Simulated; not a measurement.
# SiPHO (singlet): PBE, r2SCAN, PBE0, B3LYP, wB97X-V, wB97M-V, B2PLYP, RKS PBE0 over vertical spin and charge gaps and displaced geometries, cc-pVDZ, part 2 of 3

Gaussian basis; cc-pVDZ, all electrons in the functionals, frozen cores in the correlation of double hybrids and RPA. The steps go on from the part before.

### 14 B3LYP, charge 0, singlet

Contents of in.yaml:

```yaml
crystal:
  periodic: [false, false, false]
  atoms:
    - {symbol: O, position_ang: [0.080329, 1.041330, 0.333186]}
    - {symbol: P, position_ang: [-0.013472, -0.397140, 0.947657]}
    - {symbol: Si, position_ang: [-0.080031, -0.131656, -1.198682]}
    - {symbol: H, position_ang: [1.368899, -0.656918, -1.009689]}
basis:
  gaussian: {orbitals: cc-pVDZ}
magnetization: {spin_polarized: true, initial_magnetization: 0}
hamiltonian: {xc: {name: B3LYP}}
```

On the command line:

```bash
$ dft run in.yaml --threads 1 --pin off --events-out ev --progress --plain --max-ram 2393MiB
```

The log of the run, cut to the lines that bear on the results:

```text
Functional definition: B3LYP
  name "B3LYP"
  cite "Stephens, Devlin, Chabalowski & Frisch, J. Phys. Chem. 98, 11623 (1994) doi:10.1021/j100096a001"
  cite "Becke, Phys. Rev. A 38, 3098 (1988) doi:10.1103/PhysRevA.38.3098"
  cite "Lee, Yang & Parr, Phys. Rev. B 37, 785 (1988) doi:10.1103/PhysRevB.37.785"
  cite "Vosko, Wilk & Nusair, Can. J. Phys. 58, 1200 (1980) doi:10.1139/p80-159"
[...]
546 factors; integrals over basis functions are off by at most 1.1e-3 eV
[...]
mean field -19228.54385797 eV, -706.6359532054 hartree, gradient 1.8e-5 eV, S^2 0.000000; 2 other end points of the search recorded, 0 dependent functions left out
reference -19228.54405970 eV, -706.6359606188 hartree; 19, 19 occupied and 36, 36 virtual orbitals, 546 factors
Total energy: -19228.54405970 eV, -706.6359606188 hartree
```

Wall time 2.8 s (1 thread of Arm Neoverse V2, shared host).

From the report: ⟨S²⟩ of the determinant 0.000 (pure singlet: 0.00).

### 15 B3LYP, charge 1, doublet

in.yaml: that of step 14 with these lines changed.

```diff
@@ -9,3 +9,4 @@
   gaussian: {orbitals: cc-pVDZ}
-magnetization: {spin_polarized: true, initial_magnetization: 0}
+total_charge: 1
+magnetization: {spin_polarized: true, initial_magnetization: 1}
 hamiltonian: {xc: {name: B3LYP}}
```

Launched as before.

The log of the run, cut to the lines that bear on the results:

```text
Functional definition: B3LYP
  name "B3LYP"
  cite "Stephens, Devlin, Chabalowski & Frisch, J. Phys. Chem. 98, 11623 (1994) doi:10.1021/j100096a001"
  cite "Becke, Phys. Rev. A 38, 3098 (1988) doi:10.1103/PhysRevA.38.3098"
  cite "Lee, Yang & Parr, Phys. Rev. B 37, 785 (1988) doi:10.1103/PhysRevB.37.785"
  cite "Vosko, Wilk & Nusair, Can. J. Phys. 58, 1200 (1980) doi:10.1139/p80-159"
[...]
546 factors; integrals over basis functions are off by at most 1.1e-3 eV
[...]
mean field -19219.45933300 eV, -706.3021030703 hartree, gradient 3.4e-6 eV, S^2 0.758899; 5 other end points of the search recorded, 0 dependent functions left out
reference -19219.45952250 eV, -706.3021100344 hartree; 19, 18 occupied and 36, 37 virtual orbitals, 546 factors
Total energy: -19219.45952250 eV, -706.3021100344 hartree
```

It took 8 s on 1 thread of Arm Neoverse V2, shared host.

From the report: ⟨S²⟩ of the determinant 0.759 (pure doublet: 0.75).

From charge 0, singlet: +876.5 kJ/mol.

### 16 B3LYP, displaced geometry v1

Contents of in.yaml:

```yaml
crystal:
  periodic: [false, false, false]
  atoms:
    - {symbol: O, position_ang: [0.064004, 1.032225, 0.357897]}
    - {symbol: P, position_ang: [-0.030630, -0.422387, 0.961215]}
    - {symbol: Si, position_ang: [-0.049225, -0.097593, -1.227737]}
    - {symbol: H, position_ang: [1.296928, -0.685669, -1.008942]}
basis:
  gaussian: {orbitals: cc-pVDZ}
magnetization: {spin_polarized: true, initial_magnetization: 0}
hamiltonian: {xc: {name: B3LYP}}
```

Same command.

The log of the run, cut to the lines that bear on the results:

```text
Functional definition: B3LYP
  name "B3LYP"
  cite "Stephens, Devlin, Chabalowski & Frisch, J. Phys. Chem. 98, 11623 (1994) doi:10.1021/j100096a001"
  cite "Becke, Phys. Rev. A 38, 3098 (1988) doi:10.1103/PhysRevA.38.3098"
  cite "Lee, Yang & Parr, Phys. Rev. B 37, 785 (1988) doi:10.1103/PhysRevB.37.785"
  cite "Vosko, Wilk & Nusair, Can. J. Phys. 58, 1200 (1980) doi:10.1139/p80-159"
[...]
546 factors; integrals over basis functions are off by at most 1.1e-3 eV
[...]
mean field -19228.52850653 eV, -706.6353890503 hartree, gradient 2.2e-5 eV, S^2 0.000000; 2 other end points of the search recorded, 0 dependent functions left out
reference -19228.52870879 eV, -706.6353964833 hartree; 19, 19 occupied and 36, 36 virtual orbitals, 546 factors
Total energy: -19228.52870879 eV, -706.6353964833 hartree
```

Run time: 3.3 s. Hardware: 1 thread of Arm Neoverse V2, shared host.

From the report: ⟨S²⟩ of the determinant 0.000 (pure singlet: 0.00).

From charge 0, singlet: +1.5 kJ/mol.

### 17 B3LYP, displaced geometry v2

Contents of in.yaml:

```yaml
crystal:
  periodic: [false, false, false]
  atoms:
    - {symbol: O, position_ang: [0.180118, 1.047851, 0.326918]}
    - {symbol: P, position_ang: [-0.078557, -0.382245, 0.952983]}
    - {symbol: Si, position_ang: [-0.068496, -0.149185, -1.201536]}
    - {symbol: H, position_ang: [1.463543, -0.729716, -0.994329]}
basis:
  gaussian: {orbitals: cc-pVDZ}
magnetization: {spin_polarized: true, initial_magnetization: 0}
hamiltonian: {xc: {name: B3LYP}}
```

Launched as before.

The log of the run, cut to the lines that bear on the results:

```text
Functional definition: B3LYP
  name "B3LYP"
  cite "Stephens, Devlin, Chabalowski & Frisch, J. Phys. Chem. 98, 11623 (1994) doi:10.1021/j100096a001"
  cite "Becke, Phys. Rev. A 38, 3098 (1988) doi:10.1103/PhysRevA.38.3098"
  cite "Lee, Yang & Parr, Phys. Rev. B 37, 785 (1988) doi:10.1103/PhysRevB.37.785"
  cite "Vosko, Wilk & Nusair, Can. J. Phys. 58, 1200 (1980) doi:10.1139/p80-159"
[...]
548 factors; integrals over basis functions are off by at most 9.0e-4 eV
[...]
mean field -19228.53137448 eV, -706.6354944455 hartree, gradient 3.1e-5 eV, S^2 0.000000; 2 other end points of the search recorded, 0 dependent functions left out
reference -19228.53157788 eV, -706.6355019203 hartree; 19, 19 occupied and 36, 36 virtual orbitals, 548 factors
Total energy: -19228.53157788 eV, -706.6355019203 hartree
```

Run time: 2.7 s. Hardware: 1 thread of Arm Neoverse V2, shared host.

From the report: ⟨S²⟩ of the determinant 0.000 (pure singlet: 0.00).

From charge 0, singlet: +1.2 kJ/mol.

### 18 wB97X-V, charge 0, singlet

Contents of in.yaml:

```yaml
crystal:
  periodic: [false, false, false]
  atoms:
    - {symbol: O, position_ang: [0.080329, 1.041330, 0.333186]}
    - {symbol: P, position_ang: [-0.013472, -0.397140, 0.947657]}
    - {symbol: Si, position_ang: [-0.080031, -0.131656, -1.198682]}
    - {symbol: H, position_ang: [1.368899, -0.656918, -1.009689]}
basis:
  gaussian: {orbitals: cc-pVDZ}
magnetization: {spin_polarized: true, initial_magnetization: 0}
hamiltonian: {xc: {name: wB97X-V}}
```

Same command.

The log of the run, cut to the lines that bear on the results:

```text
Functional definition: wB97X-V
  name "wB97X-V"
  cite "Mardirossian & Head-Gordon, Phys. Chem. Chem. Phys. 16, 9904 (2014) doi:10.1039/C3CP54374A"
  cite "Becke, J. Chem. Phys. 107, 8554 (1997) doi:10.1063/1.475007"
  cite "Vydrov & Van Voorhis, J. Chem. Phys. 133, 244103 (2010) doi:10.1063/1.3521275"
[...]
      + integral(e_c_pw_opposite_spin*poly(b97_u_opposite, cos0, cos1)) + vv10(b, c)
546 factors; integrals over basis functions are off by at most 1.1e-3 eV
160 factors; integrals over basis functions are off by at most 9.2e-6 eV
[...]
mean field -19223.89040665 eV, -706.4649420235 hartree, gradient 2.5e-5 eV, S^2 0.000000; 1 other end points of the search recorded, 0 dependent functions left out
reference -19223.89040536 eV, -706.4649419761 hartree; 19, 19 occupied and 36, 36 virtual orbitals, 546 factors
Total energy: -19223.89040536 eV, -706.4649419761 hartree
```

Run time: 12 s. Hardware: 1 thread of Arm Neoverse V2, shared host.

From the report: ⟨S²⟩ of the determinant 0.000 (pure singlet: 0.00).

### 19 wB97X-V, charge 1, doublet

in.yaml: that of step 18 with these lines changed.

```diff
@@ -9,3 +9,4 @@
   gaussian: {orbitals: cc-pVDZ}
-magnetization: {spin_polarized: true, initial_magnetization: 0}
+total_charge: 1
+magnetization: {spin_polarized: true, initial_magnetization: 1}
 hamiltonian: {xc: {name: wB97X-V}}
```

The command is unchanged.

The log of the run, cut to the lines that bear on the results:

```text
Functional definition: wB97X-V
  name "wB97X-V"
  cite "Mardirossian & Head-Gordon, Phys. Chem. Chem. Phys. 16, 9904 (2014) doi:10.1039/C3CP54374A"
  cite "Becke, J. Chem. Phys. 107, 8554 (1997) doi:10.1063/1.475007"
  cite "Vydrov & Van Voorhis, J. Chem. Phys. 133, 244103 (2010) doi:10.1063/1.3521275"
[...]
      + integral(e_c_pw_opposite_spin*poly(b97_u_opposite, cos0, cos1)) + vv10(b, c)
546 factors; integrals over basis functions are off by at most 1.1e-3 eV
160 factors; integrals over basis functions are off by at most 9.2e-6 eV
[...]
mean field -19214.73164612 eV, -706.1283637820 hartree, gradient 8.9e-6 eV, S^2 0.801007; 4 other end points of the search recorded, 0 dependent functions left out
reference -19214.73164521 eV, -706.1283637485 hartree; 19, 18 occupied and 36, 37 virtual orbitals, 546 factors
Total energy: -19214.73164521 eV, -706.1283637485 hartree
```

Wall time 26 s (1 thread of Arm Neoverse V2, shared host).

From the report: ⟨S²⟩ of the determinant 0.801 (pure doublet: 0.75).

From charge 0, singlet: +883.7 kJ/mol.

### 20 wB97M-V, charge 0, singlet

in.yaml: that of step 19 with these lines changed.

```diff
@@ -9,4 +9,4 @@
   gaussian: {orbitals: cc-pVDZ}
-total_charge: 1
-magnetization: {spin_polarized: true, initial_magnetization: 1}
-hamiltonian: {xc: {name: wB97X-V}}
+magnetization: {spin_polarized: true, initial_magnetization: 0}
+hamiltonian: {xc: {name: wB97M-V}}
+output: {orbitals: {seedname: orbitals}}
```

Same command.

The log of the run, cut to the lines that bear on the results:

```text
Functional definition: wB97M-V
  name "wB97M-V"
  cite "Mardirossian & Head-Gordon, J. Chem. Phys. 144, 214110 (2016) doi:10.1063/1.4952647"
  cite "Becke, J. Chem. Phys. 107, 8554 (1997) doi:10.1063/1.475007"
  cite "Vydrov & Van Voorhis, J. Chem. Phys. 133, 244103 (2010) doi:10.1063/1.3521275"
  # Of w^i u^j: cxij and so on, Table III.
[...]
  gx(w, u) = 1 - cx + cx01*u + cx10*w
[...]
546 factors; integrals over basis functions are off by at most 1.1e-3 eV
160 factors; integrals over basis functions are off by at most 9.2e-6 eV
[...]
mean field -19226.16645385 eV, -706.5485852151 hartree, gradient 1.1e-5 eV, S^2 0.000000; 1 other end points of the search recorded, 0 dependent functions left out
reference -19226.16648512 eV, -706.5485863646 hartree; 19, 19 occupied and 36, 36 virtual orbitals, 546 factors
Total energy: -19226.16648512 eV, -706.5485863646 hartree
```

Run time: 11 s. Hardware: 1 thread of Arm Neoverse V2, shared host.

From the report: ⟨S²⟩ of the determinant 0.000 (pure singlet: 0.00).

### 21 wB97M-V, charge 1, doublet

in.yaml: that of step 20 with these lines changed.

```diff
@@ -9,3 +9,4 @@
   gaussian: {orbitals: cc-pVDZ}
-magnetization: {spin_polarized: true, initial_magnetization: 0}
+total_charge: 1
+magnetization: {spin_polarized: true, initial_magnetization: 1}
 hamiltonian: {xc: {name: wB97M-V}}
```

The command is unchanged.

The log of the run, cut to the lines that bear on the results:

```text
Functional definition: wB97M-V
  name "wB97M-V"
  cite "Mardirossian & Head-Gordon, J. Chem. Phys. 144, 214110 (2016) doi:10.1063/1.4952647"
  cite "Becke, J. Chem. Phys. 107, 8554 (1997) doi:10.1063/1.475007"
  cite "Vydrov & Van Voorhis, J. Chem. Phys. 133, 244103 (2010) doi:10.1063/1.3521275"
  # Of w^i u^j: cxij and so on, Table III.
[...]
  gx(w, u) = 1 - cx + cx01*u + cx10*w
[...]
546 factors; integrals over basis functions are off by at most 1.1e-3 eV
160 factors; integrals over basis functions are off by at most 9.2e-6 eV
[...]
mean field -19217.08499916 eV, -706.2148479109 hartree, gradient 3.7e-6 eV, S^2 0.755063; 4 other end points of the search recorded, 0 dependent functions left out
reference -19217.08503076 eV, -706.2148490724 hartree; 19, 18 occupied and 36, 37 virtual orbitals, 546 factors
Total energy: -19217.08503076 eV, -706.2148490724 hartree
```

It took 20 s on 1 thread of Arm Neoverse V2, shared host.

From the report: ⟨S²⟩ of the determinant 0.755 (pure doublet: 0.75).

From charge 0, singlet: +876.2 kJ/mol.

### 22 wB97M-V, displaced geometry v1

Contents of in.yaml:

```yaml
crystal:
  periodic: [false, false, false]
  atoms:
    - {symbol: O, position_ang: [0.064004, 1.032225, 0.357897]}
    - {symbol: P, position_ang: [-0.030630, -0.422387, 0.961215]}
    - {symbol: Si, position_ang: [-0.049225, -0.097593, -1.227737]}
    - {symbol: H, position_ang: [1.296928, -0.685669, -1.008942]}
basis:
  gaussian: {orbitals: cc-pVDZ}
magnetization: {spin_polarized: true, initial_magnetization: 0}
hamiltonian: {xc: {name: wB97M-V}}
output: {orbitals: {seedname: orbitals}}
```

Same command.

The log of the run, cut to the lines that bear on the results:

```text
Functional definition: wB97M-V
  name "wB97M-V"
  cite "Mardirossian & Head-Gordon, J. Chem. Phys. 144, 214110 (2016) doi:10.1063/1.4952647"
  cite "Becke, J. Chem. Phys. 107, 8554 (1997) doi:10.1063/1.475007"
  cite "Vydrov & Van Voorhis, J. Chem. Phys. 133, 244103 (2010) doi:10.1063/1.3521275"
  # Of w^i u^j: cxij and so on, Table III.
[...]
  gx(w, u) = 1 - cx + cx01*u + cx10*w
[...]
546 factors; integrals over basis functions are off by at most 1.1e-3 eV
160 factors; integrals over basis functions are off by at most 8.3e-6 eV
[...]
mean field -19226.14165311 eV, -706.5476738048 hartree, gradient 1.5e-5 eV, S^2 0.000000; 1 other end points of the search recorded, 0 dependent functions left out
reference -19226.14168444 eV, -706.5476749564 hartree; 19, 19 occupied and 36, 36 virtual orbitals, 546 factors
Total energy: -19226.14168444 eV, -706.5476749564 hartree
```

Wall time 14 s (1 thread of Arm Neoverse V2, shared host).

From the report: ⟨S²⟩ of the determinant 0.000 (pure singlet: 0.00).

From charge 0, singlet: +2.4 kJ/mol.

### 23 wB97M-V, displaced geometry v2

Contents of in.yaml:

```yaml
crystal:
  periodic: [false, false, false]
  atoms:
    - {symbol: O, position_ang: [0.180118, 1.047851, 0.326918]}
    - {symbol: P, position_ang: [-0.078557, -0.382245, 0.952983]}
    - {symbol: Si, position_ang: [-0.068496, -0.149185, -1.201536]}
    - {symbol: H, position_ang: [1.463543, -0.729716, -0.994329]}
basis:
  gaussian: {orbitals: cc-pVDZ}
magnetization: {spin_polarized: true, initial_magnetization: 0}
hamiltonian: {xc: {name: wB97M-V}}
output: {orbitals: {seedname: orbitals}}
```

Same command.

The log of the run, cut to the lines that bear on the results:

```text
Functional definition: wB97M-V
  name "wB97M-V"
  cite "Mardirossian & Head-Gordon, J. Chem. Phys. 144, 214110 (2016) doi:10.1063/1.4952647"
  cite "Becke, J. Chem. Phys. 107, 8554 (1997) doi:10.1063/1.475007"
  cite "Vydrov & Van Voorhis, J. Chem. Phys. 133, 244103 (2010) doi:10.1063/1.3521275"
  # Of w^i u^j: cxij and so on, Table III.
[...]
  gx(w, u) = 1 - cx + cx01*u + cx10*w
[...]
548 factors; integrals over basis functions are off by at most 9.0e-4 eV
160 factors; integrals over basis functions are off by at most 1.0e-5 eV
[...]
mean field -19226.13720114 eV, -706.5475101981 hartree, gradient 1.4e-5 eV, S^2 0.000000; 1 other end points of the search recorded, 0 dependent functions left out
reference -19226.13723252 eV, -706.5475113511 hartree; 19, 19 occupied and 36, 36 virtual orbitals, 548 factors
Total energy: -19226.13723252 eV, -706.5475113511 hartree
```

It took 13 s on 1 thread of Arm Neoverse V2, shared host.

From the report: ⟨S²⟩ of the determinant 0.000 (pure singlet: 0.00).

From charge 0, singlet: +2.8 kJ/mol.

### 24 B2PLYP, charge 0, singlet

Contents of in.yaml:

```yaml
crystal:
  periodic: [false, false, false]
  atoms:
    - {symbol: O, position_ang: [0.080329, 1.041330, 0.333186]}
    - {symbol: P, position_ang: [-0.013472, -0.397140, 0.947657]}
    - {symbol: Si, position_ang: [-0.080031, -0.131656, -1.198682]}
    - {symbol: H, position_ang: [1.368899, -0.656918, -1.009689]}
basis:
  gaussian: {orbitals: cc-pVDZ}
magnetization: {spin_polarized: true, initial_magnetization: 0}
hamiltonian: {xc: {name: B2PLYP}}
correlation: {electrons: outside_noble_gas}
```

The command is unchanged.

The log of the run, cut to the lines that bear on the results:

```text
Functional definition: B2PLYP
  name "B2PLYP"
  cite "Grimme, J. Chem. Phys. 124, 034108 (2006) doi:10.1063/1.2148954"
  cite "Becke, Phys. Rev. A 38, 3098 (1988) doi:10.1103/PhysRevA.38.3098"
  cite "Lee, Yang & Parr, Phys. Rev. B 37, 785 (1988) doi:10.1103/PhysRevB.37.785"
[...]
546 factors; integrals over basis functions are off by at most 1.1e-3 eV
[...]
mean field -19215.23386324 eV, -706.1468199208 hartree, gradient 1.0e-5 eV, S^2 0.000000; 4 other end points of the search recorded, 0 dependent functions left out
11 core orbitals not correlated: weight in the atoms' cores, before any rotation towards them, 1.000 or more for the frozen orbitals, at most 0.000 for the correlated occupied ones
reference -19215.23399130 eV, -706.1468246269 hartree; 8, 8 occupied and 36, 36 virtual orbitals, 546 factors
second order -13.56386752 eV of doubles, -0.00000000 eV of singles
Total energy: -19218.89623553 eV, -706.2814096199 hartree
```

It took 4.7 s on 1 thread of Arm Neoverse V2, shared host.

From the report: ⟨S²⟩ of the determinant 0.000 (pure singlet: 0.00).

(Continued in part 3 of 3.)
